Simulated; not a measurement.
**H₃S+ (triplet): PBE, BLYP, r2SCAN, B97M-V, PBE0, B3LYP, wB97M-V, B2PLYP over vertical gaps between states, def2-QZVPP**

How well do these functionals follow the top wave-function level for H₃S+ (triplet) over vertical gaps between states?

The runs use an electronic-structure code, Gaussian basis; def2-QZVPP, all electrons in the functionals, frozen cores in the correlation of double hybrids and RPA.

Plan: PBE, BLYP, r2SCAN, B97M-V, PBE0, B3LYP, wB97M-V, B2PLYP, at charge 1, triplet; charge 1, singlet; charge 1, quintet.

2 further runs of the same task are left out: 2 set aside as unsound or not needed.

**1. What is computed**

The geometry is a PBE0/def2-TZVP stationary point (not a proven minimum).

4 atoms, charge 1, spin multiplicity 3.

Atoms are counted from 1 here; the program's logs count them from 0.

Bond lengths: S1–H2 1.357 Å, S1–H3 1.520 Å, S1–H4 1.520 Å. Angles: H2–S1–H3 89.9°, H2–S1–H4 89.9°, H3–S1–H4 179.9°.

No dispersion term is added; B97M-V, wB97M-V hold VV10 nonlocal correlation. B3LYP takes the VWN-RPA correlation.

The geometry shown and the zero of energy belong to the point charge 1, triplet. The yardstick, UCCSD(T), and other wave-function levels (R restricted, U unrestricted, valence and pair active spaces) come from earlier runs.

**2. PBE, charge 1, triplet**

in.yaml reads:

```yaml
crystal:
  periodic: [false, false, false]
  atoms:
    - {symbol: S, position_ang: [0.000000, -0.039104, 0.000000]}
    - {symbol: H, position_ang: [0.000000, 1.318376, 0.000000]}
    - {symbol: H, position_ang: [0.000000, -0.037193, 1.520127]}
    - {symbol: H, position_ang: [0.000000, -0.037193, -1.520127]}
basis:
  gaussian: {orbitals: "def2-QZVPP.json"}
total_charge: 1
magnetization: {spin_polarized: true, initial_magnetization: 2}
hamiltonian: {xc: {name: PBE}}
output: {orbitals: {seedname: orbitals}}
```

Command:

```sh
dft run in.yaml --threads 1 --pin off --events-out ev --progress --plain --max-ram 2393MiB
```

Output:

```text
Functional definition: PBE
  name "PBE"
  cite "Perdew, Burke & Ernzerhof, Phys. Rev. Lett. 77, 3865 (1996) doi:10.1103/PhysRevLett.77.3865"
  parent pbe
  parameter kappa = 0.804
  parameter beta = 0.06672455060314922
  exchange = pbe_x(kappa = kappa, mu = beta*pi^2/3)
  correlation = pbe_c(beta = beta)
522 factors; their error is unknown
mean field evaluation 1: about -10865.4504 eV, gradient 1.8e1 eV
mean field evaluation 2: about -10865.7400 eV, gradient 1.8e1 eV
mean field evaluation 4: about -10867.1487 eV, gradient 9.8e-1 eV
mean field evaluation 8: about -10867.1489 eV, gradient 5.3e-2 eV
mean field evaluation 16: about -10867.1489 eV, gradient 8.2e-6 eV
mean field -10867.14889727 eV, -399.3603559567 hartree, gradient 8.2e-6 eV, S^2 2.008342; 0 other end points of the search recorded, 0 dependent functions left out
reference -10867.14893841 eV, -399.3603574683 hartree; 10, 8 occupied and 150, 152 virtual orbitals, 522 factors
Total energy: -10867.14893841 eV, -399.3603574683 hartree
```

It took 2.3 s on 1 thread of Arm Neoverse V1, shared host.

From the report: ⟨S²⟩ of the determinant 2.008 (pure triplet: 2.00).

**3. PBE, charge 1, singlet**

Edit in.yaml of step 2 so:

```diff
@@ -10,3 +10,3 @@
 total_charge: 1
-magnetization: {spin_polarized: true, initial_magnetization: 2}
+magnetization: {spin_polarized: true, initial_magnetization: 0}
 hamiltonian: {xc: {name: PBE}}
```

Launched as before.

Output:

```text
Functional definition: PBE
  name "PBE"
  cite "Perdew, Burke & Ernzerhof, Phys. Rev. Lett. 77, 3865 (1996) doi:10.1103/PhysRevLett.77.3865"
  parent pbe
  parameter kappa = 0.804
  parameter beta = 0.06672455060314922
  exchange = pbe_x(kappa = kappa, mu = beta*pi^2/3)
  correlation = pbe_c(beta = beta)
522 factors; their error is unknown
mean field evaluation 1: about -10864.6809 eV, gradient 2.8e1 eV
mean field evaluation 2: about -10850.9235 eV, gradient 4.5e1 eV
mean field evaluation 4: about -10868.3998 eV, gradient 4.2e0 eV
mean field evaluation 8: about -10868.4735 eV, gradient 7.3e-2 eV
mean field evaluation 16: about -10868.4736 eV, gradient 3.1e-6 eV
mean field evaluation 32: about -10867.5372 eV, gradient 6.7e0 eV
mean field -10868.47356049 eV, -399.4090364322 hartree, gradient 3.1e-6 eV, S^2 0.000000; 4 other end points of the search recorded, 0 dependent functions left out
reference -10868.47359136 eV, -399.4090375665 hartree; 9, 9 occupied and 151, 151 virtual orbitals, 522 factors
Total energy: -10868.47359136 eV, -399.4090375665 hartree
```

It took 4.8 s on 1 thread of Arm Neoverse V1, shared host.

From the report: ⟨S²⟩ of the determinant 0.000 (pure singlet: 0.00).

From charge 1, triplet: -1.325 eV.

**4. PBE, charge 1, quintet**

Edit in.yaml of step 3 so:

```diff
@@ -10,3 +10,3 @@
 total_charge: 1
-magnetization: {spin_polarized: true, initial_magnetization: 0}
+magnetization: {spin_polarized: true, initial_magnetization: 4}
 hamiltonian: {xc: {name: PBE}}
```

Launched as before.

Output:

```text
Functional definition: PBE
  name "PBE"
  cite "Perdew, Burke & Ernzerhof, Phys. Rev. Lett. 77, 3865 (1996) doi:10.1103/PhysRevLett.77.3865"
  parent pbe
  parameter kappa = 0.804
  parameter beta = 0.06672455060314922
  exchange = pbe_x(kappa = kappa, mu = beta*pi^2/3)
  correlation = pbe_c(beta = beta)
522 factors; their error is unknown
mean field evaluation 1: about -10856.6647 eV, gradient 1.6e1 eV
mean field evaluation 2: about -10856.9259 eV, gradient 1.5e1 eV
mean field evaluation 4: about -10857.8965 eV, gradient 6.6e-1 eV
mean field evaluation 8: about -10857.8945 eV, gradient 5.5e-2 eV
mean field evaluation 16: about -10855.6012 eV, gradient 9.0e0 eV
mean field -10857.89450277 eV, -399.0202632314 hartree, gradient 1.4e-5 eV, S^2 6.004360; 0 other end points of the search recorded, 0 dependent functions left out
reference -10857.89454653 eV, -399.0202648397 hartree; 11, 7 occupied and 149, 153 virtual orbitals, 522 factors
Total energy: -10857.89454653 eV, -399.0202648397 hartree
```

Wall time 2.5 s (1 thread of Arm Neoverse V1, shared host).

From the report: ⟨S²⟩ of the determinant 6.004 (pure quintet: 6.00).

From charge 1, triplet: +9.254 eV.

**5. BLYP, charge 1, triplet**

Edit in.yaml of step 4 so:

```diff
@@ -10,4 +10,3 @@
 total_charge: 1
-magnetization: {spin_polarized: true, initial_magnetization: 4}
-hamiltonian: {xc: {name: PBE}}
-output: {orbitals: {seedname: orbitals}}
+magnetization: {spin_polarized: true, initial_magnetization: 2}
+hamiltonian: {xc: {name: BLYP}}
```

Launched as before.

Output:

```text
Functional definition: BLYP
  name "BLYP"
  cite "Becke, Phys. Rev. A 38, 3098 (1988) doi:10.1103/PhysRevA.38.3098"
  cite "Lee, Yang & Parr, Phys. Rev. B 37, 785 (1988) doi:10.1103/PhysRevB.37.785"
  parameter beta = 0.0042
  parameter a = 0.04918
  parameter b = 0.132
  parameter c = 0.2533
  parameter d = 0.349
  exchange = b88_x(beta = beta)
  correlation = lyp_c(a = a, b = b, c = c, d = d)
522 factors; their error is unknown
mean field evaluation 1: about -10869.9898 eV, gradient 1.9e1 eV
mean field evaluation 2: about -10870.1613 eV, gradient 2.0e1 eV
mean field evaluation 4: about -10871.8612 eV, gradient 1.0e0 eV
mean field evaluation 8: about -10871.8620 eV, gradient 5.7e-2 eV
mean field -10871.86196429 eV, -399.5335579751 hartree, gradient 3.5e-5 eV, S^2 2.007709; 0 other end points of the search recorded, 0 dependent functions left out
reference -10871.86223763 eV, -399.5335680200 hartree; 10, 8 occupied and 150, 152 virtual orbitals, 522 factors
Total energy: -10871.86223763 eV, -399.5335680200 hartree
```

Wall time 2.4 s (1 thread of Arm Neoverse V1, shared host).

From the report: ⟨S²⟩ of the determinant 2.008 (pure triplet: 2.00).

**6. BLYP, charge 1, singlet**

Edit in.yaml of step 5 so:

```diff
@@ -10,3 +10,3 @@
 total_charge: 1
-magnetization: {spin_polarized: true, initial_magnetization: 2}
+magnetization: {spin_polarized: true, initial_magnetization: 0}
 hamiltonian: {xc: {name: BLYP}}
```

The command is unchanged.

Output:

```text
Functional definition: BLYP
  name "BLYP"
  cite "Becke, Phys. Rev. A 38, 3098 (1988) doi:10.1103/PhysRevA.38.3098"
  cite "Lee, Yang & Parr, Phys. Rev. B 37, 785 (1988) doi:10.1103/PhysRevB.37.785"
  parameter beta = 0.0042
  parameter a = 0.04918
  parameter b = 0.132
  parameter c = 0.2533
  parameter d = 0.349
  exchange = b88_x(beta = beta)
  correlation = lyp_c(a = a, b = b, c = c, d = d)
522 factors; their error is unknown
mean field evaluation 1: about -10868.9990 eV, gradient 2.9e1 eV
mean field evaluation 2: about -10854.9914 eV, gradient 4.7e1 eV
mean field evaluation 4: about -10873.0401 eV, gradient 4.4e0 eV
mean field evaluation 8: about -10873.1245 eV, gradient 7.4e-2 eV
mean field evaluation 16: about -10863.5663 eV, gradient 2.1e1 eV
mean field evaluation 32: about -10872.2432 eV, gradient 6.6e0 eV
mean field -10873.12455507 eV, -399.5799573301 hartree, gradient 8.9e-6 eV, S^2 0.000000; 4 other end points of the search recorded, 0 dependent functions left out
reference -10873.12479778 eV, -399.5799662497 hartree; 9, 9 occupied and 151, 151 virtual orbitals, 522 factors
Total energy: -10873.12479778 eV, -399.5799662497 hartree
```

Run time: 5.5 s. Hardware: 1 thread of Arm Neoverse V1, shared host.

From the report: ⟨S²⟩ of the determinant 0.000 (pure singlet: 0.00).

From charge 1, triplet: -1.263 eV.

**7. BLYP, charge 1, quintet**

Edit in.yaml of step 6 so:

```diff
@@ -10,3 +10,3 @@
 total_charge: 1
-magnetization: {spin_polarized: true, initial_magnetization: 0}
+magnetization: {spin_polarized: true, initial_magnetization: 4}
 hamiltonian: {xc: {name: BLYP}}
```

Launched as before.

Output:

```text
Functional definition: BLYP
  name "BLYP"
  cite "Becke, Phys. Rev. A 38, 3098 (1988) doi:10.1103/PhysRevA.38.3098"
  cite "Lee, Yang & Parr, Phys. Rev. B 37, 785 (1988) doi:10.1103/PhysRevB.37.785"
  parameter beta = 0.0042
  parameter a = 0.04918
  parameter b = 0.132
  parameter c = 0.2533
  parameter d = 0.349
  exchange = b88_x(beta = beta)
  correlation = lyp_c(a = a, b = b, c = c, d = d)
522 factors; their error is unknown
mean field evaluation 1: about -10861.1259 eV, gradient 1.6e1 eV
mean field evaluation 2: about -10861.3352 eV, gradient 1.6e1 eV
mean field evaluation 4: about -10862.4797 eV, gradient 6.3e-1 eV
mean field evaluation 8: about -10862.4778 eV, gradient 5.8e-2 eV
mean field evaluation 16: about -10862.4778 eV, gradient 6.9e-5 eV
mean field -10862.47776121 eV, -399.1886948727 hartree, gradient 6.9e-5 eV, S^2 6.004319; 0 other end points of the search recorded, 0 dependent functions left out
reference -10862.47804717 eV, -399.1887053814 hartree; 11, 7 occupied and 149, 153 virtual orbitals, 522 factors
Total energy: -10862.47804717 eV, -399.1887053814 hartree
```

Run time: 2.4 s. Hardware: 1 thread of Arm Neoverse V1, shared host.

From the report: ⟨S²⟩ of the determinant 6.004 (pure quintet: 6.00).

From charge 1, triplet: +9.384 eV.

**8. r2SCAN, charge 1, triplet**

Edit in.yaml of step 7 so:

```diff
@@ -10,3 +10,3 @@
 total_charge: 1
-magnetization: {spin_polarized: true, initial_magnetization: 4}
-hamiltonian: {xc: {name: BLYP}}
+magnetization: {spin_polarized: true, initial_magnetization: 2}
+hamiltonian: {xc: {name: r2SCAN}}
```

Launched as before.

Output:

```text
Functional definition: r2SCAN
  name "r2SCAN"
  cite "Furness, Kaplan, Ning, Perdew & Sun, J. Phys. Chem. Lett. 11, 8208 (2020) doi:10.1021/acs.jpclett.0c02405"
  cite "Furness, Kaplan, Ning, Perdew & Sun, J. Phys. Chem. Lett. 11, 9248 (2020) doi:10.1021/acs.jpclett.0c03077"
  parent r2scan
  parameter k0 = 0.174
  parameter k1 = 0.065
  parameter a1 = 4.9479
  exchange = r2scan_x(k0 = k0, k1 = k1, a1 = a1)
  correlation = r2scan_c
522 factors; their error is unknown
mean field evaluation 1: about -10869.8060 eV, gradient 1.7e1 eV
mean field evaluation 2: about -10870.3831 eV, gradient 1.4e1 eV
mean field evaluation 4: about -10871.2136 eV, gradient 9.2e-1 eV
mean field evaluation 8: about -10871.2114 eV, gradient 1.8e-2 eV
mean field -10871.21135875 eV, -399.5096486623 hartree, gradient 4.4e-5 eV, S^2 2.016636; 0 other end points of the search recorded, 0 dependent functions left out
reference -10871.21137279 eV, -399.5096491782 hartree; 10, 8 occupied and 150, 152 virtual orbitals, 522 factors
Total energy: -10871.21137279 eV, -399.5096491782 hartree
```

It took 4 s on 1 thread of Arm Neoverse V1, shared host.

From the report: ⟨S²⟩ of the determinant 2.017 (pure triplet: 2.00).

**9. r2SCAN, charge 1, singlet**

Edit in.yaml of step 8 so:

```diff
@@ -10,3 +10,3 @@
 total_charge: 1
-magnetization: {spin_polarized: true, initial_magnetization: 2}
+magnetization: {spin_polarized: true, initial_magnetization: 0}
 hamiltonian: {xc: {name: r2SCAN}}
```

The command is unchanged.

Output:

```text
Functional definition: r2SCAN
  name "r2SCAN"
  cite "Furness, Kaplan, Ning, Perdew & Sun, J. Phys. Chem. Lett. 11, 8208 (2020) doi:10.1021/acs.jpclett.0c02405"
  cite "Furness, Kaplan, Ning, Perdew & Sun, J. Phys. Chem. Lett. 11, 9248 (2020) doi:10.1021/acs.jpclett.0c03077"
  parent r2scan
  parameter k0 = 0.174
  parameter k1 = 0.065
  parameter a1 = 4.9479
  exchange = r2scan_x(k0 = k0, k1 = k1, a1 = a1)
  correlation = r2scan_c
522 factors; their error is unknown
mean field evaluation 1: about -10869.2131 eV, gradient 2.5e1 eV
mean field evaluation 2: about -10857.3528 eV, gradient 3.9e1 eV
mean field evaluation 4: about -10872.2751 eV, gradient 3.2e0 eV
mean field evaluation 8: about -10872.3092 eV, gradient 9.5e-2 eV
mean field evaluation 16: about -10870.0395 eV, gradient 1.1e1 eV
mean field evaluation 32: about -10871.4495 eV, gradient 6.2e0 eV
mean field -10872.30918135 eV, -399.5499928989 hartree, gradient 1.6e-5 eV, S^2 0.000000; 4 other end points of the search recorded, 0 dependent functions left out
reference -10872.30919201 eV, -399.5499932905 hartree; 9, 9 occupied and 151, 151 virtual orbitals, 522 factors
Total energy: -10872.30919201 eV, -399.5499932905 hartree
```

It took 10 s on 1 thread of Arm Neoverse V1, shared host.

From the report: ⟨S²⟩ of the determinant 0.000 (pure singlet: 0.00).

From charge 1, triplet: -1.098 eV.

**10. r2SCAN, charge 1, quintet**

Edit in.yaml of step 9 so:

```diff
@@ -10,3 +10,3 @@
 total_charge: 1
-magnetization: {spin_polarized: true, initial_magnetization: 0}
+magnetization: {spin_polarized: true, initial_magnetization: 4}
 hamiltonian: {xc: {name: r2SCAN}}
```

Launched as before.

Output:

```text
Functional definition: r2SCAN
  name "r2SCAN"
  cite "Furness, Kaplan, Ning, Perdew & Sun, J. Phys. Chem. Lett. 11, 8208 (2020) doi:10.1021/acs.jpclett.0c02405"
  cite "Furness, Kaplan, Ning, Perdew & Sun, J. Phys. Chem. Lett. 11, 9248 (2020) doi:10.1021/acs.jpclett.0c03077"
  parent r2scan
  parameter k0 = 0.174
  parameter k1 = 0.065
  parameter a1 = 4.9479
  exchange = r2scan_x(k0 = k0, k1 = k1, a1 = a1)
  correlation = r2scan_c
522 factors; their error is unknown
mean field evaluation 1: about -10860.9418 eV, gradient 1.4e1 eV
mean field evaluation 2: about -10861.4428 eV, gradient 1.2e1 eV
mean field evaluation 4: about -10861.9801 eV, gradient 6.4e-1 eV
mean field evaluation 8: about -10861.9766 eV, gradient 1.2e-2 eV
mean field -10861.97656386 eV, -399.1702762096 hartree, gradient 4.0e-5 eV, S^2 6.009213; 0 other end points of the search recorded, 0 dependent functions left out
reference -10861.97657920 eV, -399.1702767736 hartree; 11, 7 occupied and 149, 153 virtual orbitals, 522 factors
Total energy: -10861.97657920 eV, -399.1702767736 hartree
```

It took 4.5 s on 1 thread of Arm Neoverse V1, shared host.

From the report: ⟨S²⟩ of the determinant 6.009 (pure quintet: 6.00).

From charge 1, triplet: +9.235 eV.

**11. B97M-V, charge 1, triplet**

Edit in.yaml of step 10 so:

```diff
@@ -10,3 +10,3 @@
 total_charge: 1
-magnetization: {spin_polarized: true, initial_magnetization: 4}
-hamiltonian: {xc: {name: r2SCAN}}
+magnetization: {spin_polarized: true, initial_magnetization: 2}
+hamiltonian: {xc: {name: B97M-V}}
```

Same command.

Output (excerpt; [...] marks lines left out):

```text
Functional definition: B97M-V
  name "B97M-V"
  cite "Mardirossian & Head-Gordon, J. Chem. Phys. 142, 074111 (2015) doi:10.1063/1.4907719"
  cite "Becke, J. Chem. Phys. 107, 8554 (1997) doi:10.1063/1.475007"
  cite "Vydrov & Van Voorhis, J. Chem. Phys. 133, 244103 (2010) doi:10.1063/1.3521275"
  # Of w^i u^j: cxij and so on, Table III.
[...]
  gx(w, u) = cx00 + cx01*u + cx02*u^2 + (cx10 + cx11*u)*w
  gss(w, u) = css00 + css02*u^2 + css10*w + (css32*w^3 + css42*w^4)*u^2
  gos(w, u) = cos00 + cos01*u + cos03*u^3 + cos10*w + cos32*w^3*u^2
[...]
      + integral(e_c_pw_mod_opposite_spin*gos(b97_w_opposite, b97_u_opposite)) + vv10(b, c)
522 factors; their error is unknown
[...]
mean field -10868.91285572 eV, -399.4251802339 hartree, gradient 5.0e-5 eV, S^2 2.007358; 0 other end points of the search recorded, 0 dependent functions left out
reference -10868.91291260 eV, -399.4251823241 hartree; 10, 8 occupied and 150, 152 virtual orbitals, 522 factors
Total energy: -10868.91291260 eV, -399.4251823241 hartree
```

Run time: 8 s. Hardware: 1 thread of Arm Neoverse V1, shared host; peak memory 0.25 GiB.

From the report: ⟨S²⟩ of the determinant 2.007 (pure triplet: 2.00).

**12. B97M-V, charge 1, singlet**

Edit in.yaml of step 11 so:

```diff
@@ -10,3 +10,3 @@
 total_charge: 1
-magnetization: {spin_polarized: true, initial_magnetization: 2}
+magnetization: {spin_polarized: true, initial_magnetization: 0}
 hamiltonian: {xc: {name: B97M-V}}
```

Launched as before.

Output (excerpt; [...] marks lines left out):

```text
Functional definition: B97M-V
  name "B97M-V"
  cite "Mardirossian & Head-Gordon, J. Chem. Phys. 142, 074111 (2015) doi:10.1063/1.4907719"
  cite "Becke, J. Chem. Phys. 107, 8554 (1997) doi:10.1063/1.475007"
  cite "Vydrov & Van Voorhis, J. Chem. Phys. 133, 244103 (2010) doi:10.1063/1.3521275"
  # Of w^i u^j: cxij and so on, Table III.
[...]
  gx(w, u) = cx00 + cx01*u + cx02*u^2 + (cx10 + cx11*u)*w
  gss(w, u) = css00 + css02*u^2 + css10*w + (css32*w^3 + css42*w^4)*u^2
  gos(w, u) = cos00 + cos01*u + cos03*u^3 + cos10*w + cos32*w^3*u^2
[...]
      + integral(e_c_pw_mod_opposite_spin*gos(b97_w_opposite, b97_u_opposite)) + vv10(b, c)
522 factors; their error is unknown
[...]
mean field -10870.23330809 eV, -399.4737059636 hartree, gradient 1.4e-5 eV, S^2 0.000000; 4 other end points of the search recorded, 0 dependent functions left out
reference -10870.23335162 eV, -399.4737075631 hartree; 9, 9 occupied and 151, 151 virtual orbitals, 522 factors
Total energy: -10870.23335162 eV, -399.4737075631 hartree
```

Run time: 17 s. Hardware: 1 thread of Arm Neoverse V1, shared host; peak memory 0.27 GiB.

From the report: ⟨S²⟩ of the determinant 0.000 (pure singlet: 0.00).

From charge 1, triplet: -1.320 eV.

**13. B97M-V, charge 1, quintet**

Edit in.yaml of step 12 so:

```diff
@@ -10,3 +10,3 @@
 total_charge: 1
-magnetization: {spin_polarized: true, initial_magnetization: 0}
+magnetization: {spin_polarized: true, initial_magnetization: 4}
 hamiltonian: {xc: {name: B97M-V}}
```

Launched as before.

Output (excerpt; [...] marks lines left out):

```text
Functional definition: B97M-V
  name "B97M-V"
  cite "Mardirossian & Head-Gordon, J. Chem. Phys. 142, 074111 (2015) doi:10.1063/1.4907719"
  cite "Becke, J. Chem. Phys. 107, 8554 (1997) doi:10.1063/1.475007"
  cite "Vydrov & Van Voorhis, J. Chem. Phys. 133, 244103 (2010) doi:10.1063/1.3521275"
  # Of w^i u^j: cxij and so on, Table III.
[...]
  gx(w, u) = cx00 + cx01*u + cx02*u^2 + (cx10 + cx11*u)*w
  gss(w, u) = css00 + css02*u^2 + css10*w + (css32*w^3 + css42*w^4)*u^2
  gos(w, u) = cos00 + cos01*u + cos03*u^3 + cos10*w + cos32*w^3*u^2
[...]
      + integral(e_c_pw_mod_opposite_spin*gos(b97_w_opposite, b97_u_opposite)) + vv10(b, c)
522 factors; their error is unknown
[...]
mean field -10859.34707193 eV, -399.0736441635 hartree, gradient 1.2e-5 eV, S^2 6.003056; 1 other end points of the search recorded, 0 dependent functions left out
reference -10859.34713279 eV, -399.0736464004 hartree; 11, 7 occupied and 149, 153 virtual orbitals, 522 factors
Total energy: -10859.34713279 eV, -399.0736464004 hartree
```

It took 13 s on 1 thread of Arm Neoverse V1, shared host; peak memory 0.27 GiB.

From the report: ⟨S²⟩ of the determinant 6.003 (pure quintet: 6.00).

From charge 1, triplet: +9.566 eV.

**14. PBE0, charge 1, triplet**

Edit in.yaml of step 13 so:

```diff
@@ -10,3 +10,4 @@
 total_charge: 1
-magnetization: {spin_polarized: true, initial_magnetization: 4}
-hamiltonian: {xc: {name: B97M-V}}
+magnetization: {spin_polarized: true, initial_magnetization: 2}
+hamiltonian: {xc: {name: PBE0}}
+output: {orbitals: {seedname: orbitals}}
```

The command is unchanged.

Output:

```text
Functional definition: PBE0
  name "PBE0"
  cite "Adamo & Barone, J. Chem. Phys. 110, 6158 (1999) doi:10.1063/1.478522"
  cite "Perdew, Burke & Ernzerhof, Phys. Rev. Lett. 77, 3865 (1996) doi:10.1103/PhysRevLett.77.3865"
  parent pbe
  parameter a = 0.25
  parameter kappa = 0.804
  parameter beta = 0.06672455060314922
  exchange = (1 - a)*pbe_x(kappa = kappa, mu = beta*pi^2/3) + a*exact_x
  correlation = pbe_c(beta = beta)
570 factors; their error is unknown
mean field evaluation 1: about -10867.0079 eV, gradient 1.4e1 eV
mean field evaluation 2: about -10867.5815 eV, gradient 1.1e1 eV
mean field evaluation 4: about -10868.0056 eV, gradient 4.8e-1 eV
mean field evaluation 8: about -10868.0180 eV, gradient 9.7e-2 eV
mean field evaluation 16: about -10868.0180 eV, gradient 1.4e-5 eV
mean field -10868.01797968 eV, -399.3922941461 hartree, gradient 1.4e-5 eV, S^2 2.014432; 0 other end points of the search recorded, 0 dependent functions left out
reference -10868.01801056 eV, -399.3922952810 hartree; 10, 8 occupied and 150, 152 virtual orbitals, 570 factors
Total energy: -10868.01801056 eV, -399.3922952810 hartree
```

Wall time 2.7 s (1 thread of Arm Neoverse V1, shared host).

From the report: ⟨S²⟩ of the determinant 2.014 (pure triplet: 2.00).

(Continued in part 2 of 2.)
